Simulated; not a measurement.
# CP (doublet): inputs that go wrong at distance C1–P2 = 1.739 Å

3 inputs are run for CP (doublet) as typed; the log has to tell whether the result can be used and what must change.

Method: the settings change from run to run; program: unnamed code, Gaussian basis.

26 further runs of the same task are left out: 10 for a known fault of the program, 13 that didn't finish, 3 set aside as unsound or not needed.

## 1. What is computed

The geometry derives from a PBE0/def2-TZVP stationary point (not a proven minimum). One bond is set to the value named and the two fragments are kept rigid.

2 atoms, charge 0, spin multiplicity 2.

Atoms are counted from 1 here; the program's logs count them from 0.

Bond lengths: C1–P2 1.739 Å.

## 2. Try 1

Contents of in.yaml:

```yaml
crystal:
  periodic: [false, false, false]
  atoms:
    - {symbol: C, position_ang: [0.000000, 0.000000, 0.000000]}
    - {symbol: P, position_ang: [0.000000, 0.000000, 1.739000]}
basis:
  gaussian: {orbitals: 6-31G}
magnetization: {spin_polarized: false, initial_magnetization: 1}
correlation: {method: fic_mrcisd_q_relaxed, electrons: all, active_space: {window: {electrons: 1, orbitals: 3}, states: [{multiplicity: 2, weights: [0.5, 1, 1, 0.5]}], root: 2}}
accuracy: high
```

Command:

```sh
> dft run in.yaml --threads 1 --pin off --events-out ev --progress --plain --max-ram 2393MiB
```

Standard output:

```text
Functional definition: HF
  name "HF"
  cite "Fock, Z. Phys. 61, 126 (1930) doi:10.1007/BF01340294"
  parent pbe
  exchange = exact_x
  correlation = 0
461 factors; integrals over basis functions are off by at most 3.2e-9 eV
mean field evaluation 1: about -10294.9999 eV, gradient 6.7e0 eV
mean field evaluation 2: about -10295.0712 eV, gradient 6.8e0 eV
mean field evaluation 4: about -10295.5156 eV, gradient 2.8e0 eV
mean field evaluation 8: about -10295.6714 eV, gradient 1.9e-1 eV
mean field evaluation 16: about -10295.6724 eV, gradient 1.1e-7 eV
mean field evaluation 32: about -10295.8741 eV, gradient 1.1e-8 eV
mean field evaluation 64: about -10295.8741 eV, gradient 4.9e-7 eV
mean field evaluation 96: about -10287.4592 eV, gradient 2.7e0 eV
mean field evaluation 128: about -10295.1752 eV, gradient 7.7e0 eV
mean field -10295.87411521 eV, -378.3663949397 hartree, gradient 1.4e-8 eV, S^2 0.750000; 7 other end points of the search recorded, 0 dependent functions left out
reference -10295.87411521 eV, -378.3663949397 hartree; 11, 10 occupied and 11, 12 virtual orbitals, 461 factors
Error: 4 states are sought, and the space of determinants holds 3 states of this symmetry and spin
```

Run time: 0.39 s. Hardware: 1 thread of AMD EPYC 9B14, shared host.

Diagnosis: The run stopped with an error. It says: «4 states are sought, and the space of determinants holds 3 states of this symmetry and spin». Cure: ask for fewer states or enlarge the space.

## 3. Try 2

Contents of in.yaml:

```yaml
crystal:
  periodic: [false, false, false]
  atoms:
    - {symbol: C, position_ang: [0.000000, 0.000000, 0.000000]}
    - {symbol: P, position_ang: [0.000000, 0.000000, 1.739000]}
basis:
  gaussian: {orbitals: 6-31G}
magnetization: {spin_polarized: false, initial_magnetization: 5}
correlation: {method: mp2, electrons: outside_noble_gas}
```

The command is unchanged.

Standard output:

```text
Functional definition: HF
  name "HF"
  cite "Fock, Z. Phys. 61, 126 (1930) doi:10.1007/BF01340294"
  parent pbe
  exchange = exact_x
  correlation = 0
267 factors; integrals over basis functions are off by at most 1.2e-4 eV
mean field evaluation 1: about -10293.0719 eV, gradient 1.0e1 eV
mean field evaluation 2: about -10293.1887 eV, gradient 1.1e1 eV
mean field evaluation 4: about -10294.7276 eV, gradient 2.2e0 eV
mean field evaluation 8: about -10294.8992 eV, gradient 1.6e-3 eV
mean field evaluation 16: about -10287.2615 eV, gradient 1.6e1 eV
mean field -10294.89924114 eV, -378.3305689785 hartree, gradient 1.4e-6 eV, S^2 8.750000; 1 other end points of the search recorded, 0 dependent functions left out
mean field evaluation 32: about -10294.9745 eV, gradient 4.6e-4 eV
6 core orbitals not correlated: weight in the atoms' cores, before any rotation towards them, 1.000 or more for the frozen orbitals, at most 0.000 for the correlated occupied ones
reference -10294.89924114 eV, -378.3305689785 hartree; 7, 2 occupied and 9, 14 virtual orbitals, 267 factors
second order -1.27274127 eV of doubles, -0.04643851 eV of singles
Total energy: -10296.21842091 eV, -378.3790479410 hartree
```

It took 0.15 s on 1 thread of AMD EPYC 9B14, shared host.

What is wrong: The run converged, which proves nothing about the input. Far too many unpaired electrons are asked for. Its energy belongs to the state of multiplicity 6, not to the doublet that was meant. To mend it, set initial_magnetization to that of the wanted state.

## 4. Try 3

Contents of in.yaml:

```yaml
crystal:
  periodic: [false, false, false]
  atoms:
    - {symbol: C, position_ang: [0.000000, 0.000000, 0.000000]}
    - {symbol: P, position_ang: [0.000000, 0.000000, 1.739000]}
basis:
  gaussian: {orbitals: 6-31G}
magnetization: {spin_polarized: false, initial_magnetization: 1}
hamiltonian: {xc: r2scan}
correlation: {active_space: {window: {electrons: 3, orbitals: 3}}}
```

Same command.

Standard output:

```text
Error: invalid value for `correlation.active_space`: it starts from restricted Hartree–Fock orbitals; set hamiltonian.xc: hf without magnetization.spin_polarized
```

It took 0.03 s on 1 thread of AMD EPYC 9B14, shared host.

What is wrong: The run was refused. An active space is asked on a functional's orbitals. To mend it, start from Hartree-Fock.

## 5. Summary

| try | level | ended | cause | time |
| --- | --- | --- | --- | --- |
| 1 | MRCISD+Q(relaxed)(1,3)/6-31G | stopped by an error | 4 states are sought, and the space of determinants holds 3 states of this symmetry and spin | 0.39 s |
| 2 | MP2 on ROHF/6-31G | converged | far too many unpaired electrons are asked for | 0.15 s |
| 3 | CASSCF(3,3)/6-31G | refused | an active space is asked on a functional's orbitals | 0.03 s |

1 stopped by an error, 1 converged, 1 refused. The input that converges on a wrong geometry or spin is the dangerous one: no error points at it, so geometry and ⟨S²⟩ have to be checked.
